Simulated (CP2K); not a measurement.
# PBE/DZVP-MOLOPT-SR-GTH (core potential) run of N2 (nitrogen)

What is the vertical ionisation energy of N2 (nitrogen) at PBE/DZVP-MOLOPT-SR-GTH (core potential)? 

The calculation is run with CP2K 2026.2.

3 further runs of the same task are left out: 3 set aside as unsound or not needed.

**Experimental background.**

From NIST CCCBDB, for the gas: vertical ionisation energy 15.58 eV.

The results are compared with them further down.

## (1) Starting point

The species is N2 (2 atoms), meant as a singlet with charge 0. As SMILES, `N#N`. The shape is that of a PBE0-D4/def2-TZVP optimisation.

Bond lengths: N1–N2 1.090 Å.

## (2) A single-point energy at PBE/DZVP-MOLOPT-SR-GTH (core potential)

The input, job.inp:

```
&FORCE_EVAL
   METHOD QS
   &DFT
      BASIS_SET_FILE_NAME BASIS_MOLOPT
      POTENTIAL_FILE_NAME GTH_POTENTIALS
      CHARGE 0
      MULTIPLICITY 1
      &QS
         METHOD GPW
         EPS_DEFAULT 1.0E-10
      &END QS
      ! real-space grids
      &MGRID
         CUTOFF 400
         REL_CUTOFF 50
         NGRIDS 4
      &END MGRID
      &POISSON
         PERIODIC NONE
         POISSON_SOLVER MULTIPOLE
      &END POISSON
      &SCF
         SCF_GUESS ATOMIC
         EPS_SCF 1.0E-06
         MAX_SCF 30
         &OT ON
            MINIMIZER DIIS
            PRECONDITIONER FULL_ALL
         &END OT
         &OUTER_SCF
            EPS_SCF 1.0E-06
            MAX_SCF 10
         &END OUTER_SCF
      &END SCF
      ! exchange and correlation
      &XC
         &XC_FUNCTIONAL PBE
         &END XC_FUNCTIONAL
      &END XC
      ! extra output
      &PRINT
         &MOMENTS
            PERIODIC F
            REFERENCE COM
            MAX_MOMENT 1
         &END MOMENTS
         &MO_CUBES
            NLUMO 5
            NHOMO -1
            WRITE_CUBE F
         &END MO_CUBES
         &HIRSHFELD OFF
         &END HIRSHFELD
      &END PRINT
   &END DFT
   ! atoms, cell and kinds
   &SUBSYS
      &CELL
         ABC [angstrom] 7.9 7.3 7.5
         PERIODIC NONE
      &END CELL
      &COORD
         N      0.465500    -0.150300     0.239800
         N     -0.465500     0.150300    -0.239800
      &END COORD
      &TOPOLOGY
         &CENTER_COORDINATES
         &END CENTER_COORDINATES
      &END TOPOLOGY
      &KIND N
         BASIS_SET DZVP-MOLOPT-SR-GTH-q5
         POTENTIAL GTH-PBE-q5
      &END KIND
   &END SUBSYS
&END FORCE_EVAL

&GLOBAL
   PROJECT job
   RUN_TYPE ENERGY
   PRINT_LEVEL MEDIUM
&END GLOBAL
```

Launch:

```console
$ OMP_NUM_THREADS=1 cp2k.psmp -i job.inp -o job.out
```

The log of the run:

```text
CP2K| version string:                                       CP2K version 2026.2
[...]
 GLOBAL| Method name                                                        CP2K
[...]
 GLOBAL| Run type                                                         ENERGY
[...]
 DFT| Spin restricted Kohn-Sham (RKS) calculation                            RKS
 DFT| Multiplicity                                                             1
[...]
 DFT| Charge                                                                   0
[...]
 FUNCTIONAL| PBE:
 QS| Method:                                                                 GPW
[...]
 QS| Density cutoff [a.u.]:                                                200.0
[...]
 QS| Relative density cutoff [a.u.]:                                        25.0
[...]
                             - Atoms:                                          2
[...]
                             - Spherical basis functions:                     26
[...]
 Number of electrons:                                                         10
[...]
     1 OT DIIS     0.15E+00    0.5     0.36957692       -18.5078324560 -1.85E+01
[...]
    22 OT DIIS     0.15E+00    0.5     0.00000080       -19.8923676098 -8.06E-12
  *** SCF run converged in    22 steps ***
[...]
  Overlap energy of the core charge distribution:               0.00000351382684
  Self energy of the core charge distribution:                -49.70123767949080
  Core Hamiltonian energy:                                     14.23311108665825
  Hartree energy:                                              20.49312450291604
  Exchange-correlation energy:                                 -4.91736903368990
  Total energy:                                               -19.89236760977958
[...]
                     Mulliken Population Analysis
 #  Atom  Element  Kind  Atomic population                           Net charge
       1     N        1          4.999999                              0.000001
       2     N        1          5.000001                             -0.000001
 # Total charge                             10.000000                  0.000000
[...]
  Dipole moment [Debye]
    X=  0.1432168E-05 Y= -0.1655307E-05 Z=  0.7276619E-06  Total=      0.0000023
[...]
 HOMO - LUMO gap [eV] :    8.492233
 ENERGY| Total FORCE_EVAL ( QS ) energy [hartree]            -19.892367609779576
[...]
```

It took 13 s on 1 thread of Arm Neoverse V1, shared host; peak memory 0.42 GiB.

## (3) The doublet cation at the same level

The input, qs.inp:

```
&GLOBAL
  PROJECT qs
  RUN_TYPE ENERGY
  PRINT_LEVEL MEDIUM
&END GLOBAL
&FORCE_EVAL
  METHOD QUICKSTEP
  &DFT
    BASIS_SET_FILE_NAME BASIS_MOLOPT
    POTENTIAL_FILE_NAME GTH_POTENTIALS
    CHARGE 1
    MULTIPLICITY 2
    UKS T
    # Quickstep
    &QS
      METHOD GPW
      EPS_DEFAULT 1.0E-10
    &END QS
    &MGRID
      CUTOFF 400
      REL_CUTOFF 50
      NGRIDS 4
    &END MGRID
    &POISSON
      PERIODIC NONE
      POISSON_SOLVER MULTIPOLE
    &END POISSON
    &SCF
      SCF_GUESS ATOMIC
      EPS_SCF 1.0E-06
      MAX_SCF 40
      &OT
        MINIMIZER CG
        PRECONDITIONER FULL_SINGLE_INVERSE
      &END OT
      &OUTER_SCF
        EPS_SCF 1.0E-06
        MAX_SCF 10
      &END OUTER_SCF
    &END SCF
    &XC
      &XC_FUNCTIONAL PBE
      &END XC_FUNCTIONAL
    &END XC
    &PRINT
      &MOMENTS
        PERIODIC F
        REFERENCE COM
        MAX_MOMENT 1
      &END MOMENTS
      &MO_CUBES
        NLUMO 3
        NHOMO -1
        WRITE_CUBE F
      &END MO_CUBES
      &HIRSHFELD OFF
      &END HIRSHFELD
    &END PRINT
  &END DFT
  &SUBSYS
    &CELL
      ABC 7.9 7.3 7.5
      PERIODIC NONE
    &END CELL
    &COORD
      N      0.465500    -0.150300     0.239800
      N     -0.465500     0.150300    -0.239800
    &END COORD
    &TOPOLOGY
      &CENTER_COORDINATES
      &END CENTER_COORDINATES
    &END TOPOLOGY
    &KIND N
      BASIS_SET DZVP-MOLOPT-SR-GTH-q5
      POTENTIAL GTH-PBE-q5
    &END KIND
  &END SUBSYS
&END FORCE_EVAL
```

Launch:

```console
$ OMP_NUM_THREADS=1 cp2k.psmp -i qs.inp -o qs.out
```

The log of the run:

```text
CP2K| version string:                                       CP2K version 2026.2
[...]
 GLOBAL| Method name                                                        CP2K
[...]
 GLOBAL| Run type                                                         ENERGY
[...]
 DFT| Spin unrestricted (spin-polarized) Kohn-Sham calculation               UKS
 DFT| Multiplicity                                                             2
[...]
 DFT| Charge                                                                   1
[...]
 FUNCTIONAL| PBE:
 QS| Method:                                                                 GPW
[...]
 QS| Density cutoff [a.u.]:                                                200.0
[...]
 QS| Relative density cutoff [a.u.]:                                        25.0
[...]
                             - Atoms:                                          2
[...]
                             - Spherical basis functions:                     26
[...]
 Number of electrons:                                                          5
[...]
     1 OT CG       0.80E-01    0.8     0.18031669       -18.1296066881 -1.81E+01
[...]
    16 OT CG       0.20E+00    0.9     0.00000098       -19.3284051789 -2.88E-11
  *** SCF run converged in    16 steps ***
[...]
  Overlap energy of the core charge distribution:               0.00000351382684
  Self energy of the core charge distribution:                -49.70123767949080
  Core Hamiltonian energy:                                     13.63988486698035
  Hartree energy:                                              21.24556398631974
  Exchange-correlation energy:                                 -4.51261986649650
  Total energy:                                               -19.32840517886036
[...]
                     Mulliken Population Analysis
 #  Atom  Element  Kind  Atomic population (alpha,beta) Net charge  Spin moment
       1     N        1         2.500000     2.000000     0.500000     0.500000
       2     N        1         2.500000     2.000000     0.500000     0.500000
 # Total charge and spin        5.000000     4.000000     1.000000     1.000000
[...]
  Dipole moment [Debye]
    X= -0.3406183E-05 Y=  0.2442241E-05 Z= -0.8251822E-05  Total=      0.0000093
[...]
 HOMO - LUMO gap [eV] :    2.208693
 ENERGY| Total FORCE_EVAL ( QS ) energy [hartree]            -19.328405178860361
[...]
```

Run time: 76 s. Hardware: 1 thread of Arm Neoverse V1, shared host; peak memory 0.52 GiB.

## (4) What came out

At PBE/DZVP-MOLOPT-SR-GTH (core potential):

```
                                          quantity         value
                          singlet N2: total energy  -19.89237 Eh
                         singlet N2: dipole moment        0.00 D
                           singlet N2: HOMO energy     -10.19 eV
                           singlet N2: LUMO energy      -1.70 eV
                         singlet N2: HOMO–LUMO gap       8.49 eV
                      doublet cation: total energy  -19.32841 Eh
doublet cation: HOMO energy (highest over α and β)     -22.70 eV
 doublet cation: LUMO energy (lowest over α and β)     -20.49 eV
                              doublet cation: ⟨S²⟩         0.753
vertical ionisation energy (to the doublet cation)     15.346 eV
```

In words: The vertical ionisation energy comes to 15.35 eV (1481 kJ/mol). The negative HOMO energy of the first species, 10.19 eV, lies 5.16 eV below that difference. The measured vertical value is 15.58 eV (NIST CCCBDB): this level is 0.23 eV (1.5 %) too low.
